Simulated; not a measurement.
**BH₄O (doublet): correlated methods under varied settings at distance O1–H3 along a hydrogen transfer = 1.402 Å**

What do other methods and options give for BH₄O (doublet) at this geometry, and how long do they take?

Computed with an electronic-structure code, Gaussian basis. Level: the settings change from run to run.

6 further runs of the same task are left out: 1 for a mislabelled method, 4 that didn't finish, 1 set aside as unsound or not needed.

## (1) The system

The geometry derives from fragments relaxed apart (PBE0/def2-TZVP) and kept rigid, so it is no stationary point. A hydrogen atom is moved between rigid fragments.

6 atoms, charge 0, spin multiplicity 2.

Atoms are counted from 1 here; the program's logs count them from 0.

Bond lengths: O1–H2 0.960 Å, H3–B4 1.347 Å, B4–H5 1.191 Å, B4–H6 1.191 Å. Angles: H3–B4–H5 115.3°, H3–B4–H6 115.3°, H5–B4–H6 129.4°.

## (2) MRCISD+Q(relaxed)(3,5)/6-31G

Input file in.yaml:

```yaml
crystal:
  periodic: [false, false, false]
  atoms:
    - {symbol: O, position_ang: [-1.214220, -0.030281, 0.000000]}
    - {symbol: H, position_ang: [-1.463529, 0.896295, 0.000000]}
    - {symbol: H, position_ang: [0.187780, -0.030281, 0.000000]}
    - {symbol: B, position_ang: [1.534780, -0.030281, 0.000000]}
    - {symbol: H, position_ang: [2.043853, -0.030281, 1.077008]}
    - {symbol: H, position_ang: [2.043853, -0.030281, -1.077009]}
basis:
  gaussian: {orbitals: 6-31G, point_charges: [{charge: 1.00, position_ang: [6.012, 0.539, -0.361]}]}
magnetization: {spin_polarized: false, initial_magnetization: 1}
correlation: {method: fic_mrcisd_q_relaxed, electrons: all, active_space: {window: {electrons: 3, orbitals: 5}}}
```

The run is started by

```bash
> dft run in.yaml --threads 1 --pin off --events-out ev --progress --plain --max-ram 2393MiB
```

The program printed:

```text
Functional definition: HF
  name "HF"
  cite "Fock, Z. Phys. 61, 126 (1930) doi:10.1007/BF01340294"
  parent pbe
  exchange = exact_x
  correlation = 0
329 factors; integrals over basis functions are off by at most 3.3e-4 eV
mean field evaluation 1: about -2762.9656 eV, gradient 3.2e1 eV
mean field evaluation 2: about -2762.9628 eV, gradient 3.2e1 eV
mean field evaluation 4: about -2766.8402 eV, gradient 4.6e0 eV
mean field evaluation 8: about -2767.3412 eV, gradient 2.7e-1 eV
mean field evaluation 16: about -2767.2877 eV, gradient 9.0e-1 eV
mean field evaluation 32: about -2767.3413 eV, gradient 2.6e-1 eV
mean field -2767.34263660 eV, -101.6979661230 hartree, gradient 9.2e-7 eV, S^2 0.750000; 5 other end points of the search recorded, 0 dependent functions left out
reference -2767.34263660 eV, -101.6979661230 hartree; 9, 8 occupied and 17, 18 virtual orbitals, 329 factors
state -2768.27381361 eV, -101.7321862467 hartree
contracted CI cycle   1: correlation 0.00000000 eV, 0.0000000000 hartree, residual 1.79e1 eV
contracted CI cycle   2: correlation -3.78520705 eV, -0.1391037935 hartree, residual 3.92e0 eV
contracted CI cycle   3: correlation -4.00722161 eV, -0.1472626778 hartree, residual 1.44e0 eV
contracted CI cycle   4: correlation -4.04346683 eV, -0.1485946652 hartree, residual 6.64e-1 eV
contracted CI cycle   5: correlation -4.05133757 eV, -0.1488839097 hartree, residual 2.73e-1 eV
contracted CI cycle   6: correlation -4.05269097 eV, -0.1489336460 hartree, residual 1.19e-1 eV
contracted CI cycle   7: correlation -4.05293911 eV, -0.1489427650 hartree, residual 5.04e-2 eV
contracted CI cycle   8: correlation -4.05297845 eV, -0.1489442108 hartree, residual 2.17e-2 eV
contracted CI cycle   9: correlation -4.05298698 eV, -0.1489445244 hartree, residual 8.74e-3 eV
contracted CI cycle  10: correlation -4.05298829 eV, -0.1489445723 hartree, residual 3.50e-3 eV
contracted CI cycle  11: correlation -4.05298854 eV, -0.1489445815 hartree, residual 1.63e-3 eV
state -2768.27381361 eV, -101.7321862467 hartree; corrected -2772.64466593 eV, -101.8928121067 hartree
state -2768.06923319 eV, -101.7246680551 hartree
contracted CI cycle   1: correlation 0.00000000 eV, 0.0000000000 hartree, residual 1.92e1 eV
contracted CI cycle   2: correlation -4.06925033 eV, -0.1495421914 hartree, residual 3.61e0 eV
contracted CI cycle   3: correlation -4.25464936 eV, -0.1563554801 hartree, residual 1.41e0 eV
contracted CI cycle   4: correlation -4.28155402 eV, -0.1573442082 hartree, residual 4.69e-1 eV
contracted CI cycle   5: correlation -4.28535183 eV, -0.1574837752 hartree, residual 1.76e-1 eV
contracted CI cycle   6: correlation -4.28596031 eV, -0.1575061364 hartree, residual 7.14e-2 eV
contracted CI cycle   7: correlation -4.28605306 eV, -0.1575095447 hartree, residual 3.17e-2 eV
contracted CI cycle   8: correlation -4.28607203 eV, -0.1575102418 hartree, residual 1.33e-2 eV
contracted CI cycle   9: correlation -4.28607553 eV, -0.1575103705 hartree, residual 5.62e-3 eV
contracted CI cycle  10: correlation -4.28607617 eV, -0.1575103941 hartree, residual 2.48e-3 eV
contracted CI cycle  11: correlation -4.28607629 eV, -0.1575103984 hartree, residual 9.74e-4 eV
state -2768.06923319 eV, -101.7246680551 hartree; corrected -2772.63351621 eV, -101.8924023622 hartree
state -2768.27381361 eV, -101.7321862467 hartree; corrected -2772.64466593 eV, -101.8928121067 hartree
2 active orbitals were swapped for others, from the solution at -2768.06923233 eV, -101.7246680235 hartree to that at -2768.27381361 eV, -101.7321862467 hartree; typed "places" are swapped only where nearly empty or full, and so, without "given_window_search", are "orbital_numbers", "shells" and a window whose orbitals a file names under [Active]
Total energy: -2772.64466593 eV, -101.8928121067 hartree
```

It took 1.3 s on 1 thread of Arm Neoverse V2, shared host.

From the report: 50 determinants; active occupations 1.97, 1.00, 0.02, 0.00, 0.00.

## (3) BCCD on ROHF/cc-pVDZ

Changes to in.yaml since step 2:

```diff
@@ -10,4 +10,4 @@
 basis:
-  gaussian: {orbitals: 6-31G, point_charges: [{charge: 1.00, position_ang: [6.012, 0.539, -0.361]}]}
+  gaussian: {orbitals: cc-pVDZ}
 magnetization: {spin_polarized: false, initial_magnetization: 1}
-correlation: {method: fic_mrcisd_q_relaxed, electrons: all, active_space: {window: {electrons: 3, orbitals: 5}}}
+correlation: {method: bccd, electrons: valence, diis_vectors: 1}
```

The command is unchanged.

The program printed:

```text
Functional definition: HF
  name "HF"
  cite "Fock, Z. Phys. 61, 126 (1930) doi:10.1007/BF01340294"
  parent pbe
  exchange = exact_x
  correlation = 0
431 factors; integrals over basis functions are off by at most 1.5e-3 eV
mean field evaluation 1: about -2764.2184 eV, gradient 3.4e1 eV
mean field evaluation 2: about -2764.2433 eV, gradient 3.4e1 eV
mean field evaluation 4: about -2768.0321 eV, gradient 3.9e0 eV
mean field evaluation 8: about -2768.4644 eV, gradient 6.0e-1 eV
mean field evaluation 16: about -2768.4690 eV, gradient 2.8e-6 eV
mean field evaluation 32: about -2767.6703 eV, gradient 3.5e-3 eV
mean field evaluation 64: about -2767.6703 eV, gradient 3.6e-3 eV
mean field evaluation 96: about -2767.6686 eV, gradient 2.3e-1 eV
mean field evaluation 128: about -2763.4364 eV, gradient 7.9e0 eV
mean field evaluation 160: about -2768.4690 eV, gradient 2.3e-3 eV
mean field -2768.46897590 eV, -101.7393583285 hartree, gradient 2.9e-6 eV, S^2 0.750000; 6 other end points of the search recorded, 0 dependent functions left out
mean field evaluation 192: about -2768.7053 eV, gradient 9.6e-5 eV
mean field evaluation 224: about -2767.7790 eV, gradient 1.2e-1 eV
determinant -2768.46897590 eV, -101.7393583285 hartree, with singles and doubles -2776.86723574 eV, -102.0479886853 hartree
determinant -2767.67028334 eV, -101.7100069185 hartree, with singles and doubles -2775.65452317 eV, -102.0034223204 hartree
2 core orbitals not correlated: weight in the atoms' cores, before any rotation towards them, 1.000 or more for the frozen orbitals, at most 0.000 for the correlated occupied ones
reference -2768.46897590 eV, -101.7393583285 hartree; 7, 6 occupied and 39, 40 virtual orbitals, 431 factors
second order -7.20438439 eV of doubles, -0.12697350 eV of singles
cycle   1  -8.39146756 eV  change    6.8e-3 eV  update   1.4e-2
cycle   2  -8.39375536 eV  change   -2.3e-3 eV  update   5.2e-3
cycle   3  -8.39032494 eV  change    3.4e-3 eV  update   3.3e-3
cycle   4  -8.38952674 eV  change    8.0e-4 eV  update   2.4e-3
cycle   5  -8.38858491 eV  change    9.4e-4 eV  update   1.5e-3
cycle   6  -8.38862285 eV  change   -3.8e-5 eV  update   1.0e-3
cycle   7  -8.38851184 eV  change    1.1e-4 eV  update   6.4e-4
cycle   8  -8.38850945 eV  change    2.4e-6 eV  update   5.1e-4
cycle   9  -8.38844342 eV  change    6.6e-5 eV  update   3.6e-4
cycle  10  -8.38842631 eV  change    1.7e-5 eV  update   2.6e-4
cycle  11  -8.38839527 eV  change    3.1e-5 eV  update   1.5e-4
cycle  12  -8.38839286 eV  change    2.4e-6 eV  update   1.1e-4
cycle  13  -8.38838007 eV  change    1.3e-5 eV  update   8.3e-5
cycle  14  -8.38837387 eV  change    6.2e-6 eV  update   6.5e-5
cycle  15  -8.38836562 eV  change    8.2e-6 eV  update   4.0e-5
cycle  16  -8.38836492 eV  change    7.0e-7 eV  update   2.8e-5
cycle  17  -8.38836230 eV  change    2.6e-6 eV  update   1.9e-5
cycle  18  -8.38836136 eV  change    9.4e-7 eV  update   1.5e-5
cycle  19  -8.38835933 eV  change    2.0e-6 eV  update   1.1e-5
cycle  20  -8.38835905 eV  change    2.8e-7 eV  update   7.7e-6
Total energy: -2776.85733495 eV, -102.0476248378 hartree
```

Run time: 3 s. Hardware: 1 thread of Arm Neoverse V2, shared host.

From the report: correlation -8.3884 eV; largest double amplitude 0.05.

## (4) MP2 on ROHF/6-31G*

Changes to in.yaml since step 3:

```diff
@@ -10,4 +10,4 @@
 basis:
-  gaussian: {orbitals: cc-pVDZ}
+  gaussian: {orbitals: "6-31G*"}
 magnetization: {spin_polarized: false, initial_magnetization: 1}
-correlation: {method: bccd, electrons: valence, diis_vectors: 1}
+correlation: {method: mp2, electrons: outside_noble_gas}
```

Same command.

The program printed:

```text
Functional definition: HF
  name "HF"
  cite "Fock, Z. Phys. 61, 126 (1930) doi:10.1007/BF01340294"
  parent pbe
  exchange = exact_x
  correlation = 0
392 factors; integrals over basis functions are off by at most 9.4e-4 eV
mean field evaluation 1: about -2763.6739 eV, gradient 3.4e1 eV
mean field evaluation 2: about -2763.6911 eV, gradient 3.4e1 eV
mean field evaluation 4: about -2767.6269 eV, gradient 4.1e0 eV
mean field evaluation 8: about -2768.0639 eV, gradient 5.3e-1 eV
mean field evaluation 16: about -2768.0667 eV, gradient 1.5e-6 eV
mean field evaluation 32: about -2767.6486 eV, gradient 1.4e0 eV
mean field -2768.06668461 eV, -101.7245743964 hartree, gradient 1.5e-6 eV, S^2 0.750000; 6 other end points of the search recorded, 0 dependent functions left out
mean field evaluation 64: about -2763.9589 eV, gradient 2.6e1 eV
mean field evaluation 96: about -2767.7692 eV, gradient 2.2e0 eV
2 core orbitals not correlated: weight in the atoms' cores, before any rotation towards them, 1.000 or more for the frozen orbitals, at most 0.000 for the correlated occupied ones
reference -2768.06668461 eV, -101.7245743964 hartree; 7, 6 occupied and 29, 30 virtual orbitals, 392 factors
second order -6.38619008 eV of doubles, -0.12417864 eV of singles
Total energy: -2774.57705333 eV, -101.9638260340 hartree
```

Wall time 0.54 s (1 thread of Arm Neoverse V2, shared host).

## (5) BCCD(T) on ROHF/6-31G*

Changes to in.yaml since step 4:

```diff
@@ -12,2 +12,2 @@
 magnetization: {spin_polarized: false, initial_magnetization: 1}
-correlation: {method: mp2, electrons: outside_noble_gas}
+correlation: {method: bccd_t, electrons: valence}
```

Launched as before.

The program printed:

```text
Functional definition: HF
  name "HF"
  cite "Fock, Z. Phys. 61, 126 (1930) doi:10.1007/BF01340294"
  parent pbe
  exchange = exact_x
  correlation = 0
392 factors; integrals over basis functions are off by at most 9.4e-4 eV
mean field evaluation 1: about -2763.6739 eV, gradient 3.4e1 eV
mean field evaluation 2: about -2763.6911 eV, gradient 3.4e1 eV
mean field evaluation 4: about -2767.6269 eV, gradient 4.1e0 eV
mean field evaluation 8: about -2768.0639 eV, gradient 5.3e-1 eV
mean field evaluation 16: about -2768.0667 eV, gradient 1.5e-6 eV
mean field evaluation 32: about -2767.2462 eV, gradient 4.7e-3 eV
mean field evaluation 64: about -2767.2462 eV, gradient 9.0e-6 eV
mean field evaluation 96: about -2767.2460 eV, gradient 1.7e-1 eV
mean field evaluation 128: about -2764.1307 eV, gradient 5.4e-1 eV
mean field evaluation 160: about -2768.0667 eV, gradient 3.1e-4 eV
mean field -2768.06668461 eV, -101.7245743964 hartree, gradient 1.5e-6 eV, S^2 0.750000; 6 other end points of the search recorded, 0 dependent functions left out
mean field evaluation 192: about -2767.6128 eV, gradient 5.7e0 eV
determinant -2768.06668461 eV, -101.7245743964 hartree, with singles and doubles -2775.52886617 eV, -101.9988045107 hartree
determinant -2767.24620202 eV, -101.6944222172 hartree, with singles and doubles -2774.24691484 eV, -101.9516936682 hartree
2 core orbitals not correlated: weight in the atoms' cores, before any rotation towards them, 1.000 or more for the frozen orbitals, at most 0.000 for the correlated occupied ones
reference -2768.06668461 eV, -101.7245743964 hartree; 7, 6 occupied and 29, 30 virtual orbitals, 392 factors
second order -6.38619008 eV of doubles, -0.12417864 eV of singles
cycle   1  -7.45498350 eV  change    7.2e-3 eV  update   1.4e-2
cycle   2  -7.45835030 eV  change   -3.4e-3 eV  update   5.2e-3
cycle   3  -7.45394452 eV  change    4.4e-3 eV  update   3.3e-3
cycle   4  -7.45210402 eV  change    1.8e-3 eV  update   1.8e-3
cycle   5  -7.45321596 eV  change   -1.1e-3 eV  update   8.2e-4
cycle   6  -7.45332583 eV  change   -1.1e-4 eV  update   3.7e-4
cycle   7  -7.45337049 eV  change   -4.5e-5 eV  update   1.4e-4
cycle   8  -7.45339614 eV  change   -2.6e-5 eV  update   5.8e-5
cycle   9  -7.45339338 eV  change    2.8e-6 eV  update   3.2e-5
cycle  10  -7.45338548 eV  change    7.9e-6 eV  update   1.9e-5
cycle  11  -7.45338585 eV  change   -3.7e-7 eV  update   1.0e-5
perturbative correction -0.13433521 eV, -0.0049367278 hartree
Total energy: -2775.65440566 eV, -102.0034180020 hartree
```

Wall time 1.9 s (1 thread of Arm Neoverse V2, shared host).

From the report: correlation -7.5877 eV; largest double amplitude 0.04.

## (6) The runs in one table

Where basis and cores are those of an earlier UCCSDT(Q)/cc-pVDZ run (-2777.0583 eV), and the state is the same kind, the miss against it is given.

```tsv
level	correlated	functions	energy (eV)	from UCCSDT(Q) (meV)	time
MRCISD+Q(relaxed)(3,5)/6-31G (beside a point charge)	all	26	-2772.6447		1.3 s
BCCD on ROHF/cc-pVDZ	valence	48	-2776.8573	200.9	3 s
MP2 on ROHF/6-31G*	outside noble gas	38	-2774.5771		0.54 s
BCCD(T) on ROHF/6-31G*	valence	38	-2775.6544		1.9 s
```

## (7) What came out

| quantity | value |
| --- | --- |
| runs | 4 |
| quickest | MP2 on ROHF/6-31G*, 0.54 s |
| slowest | BCCD on ROHF/cc-pVDZ, 3 s |

**Reading.** Total energies in different bases, with other cores or another treatment of relativity can't be set against each other. BCCD on ROHF/cc-pVDZ took 6 times as long as MP2 on ROHF/6-31G*; the jobs differ in more than the method.
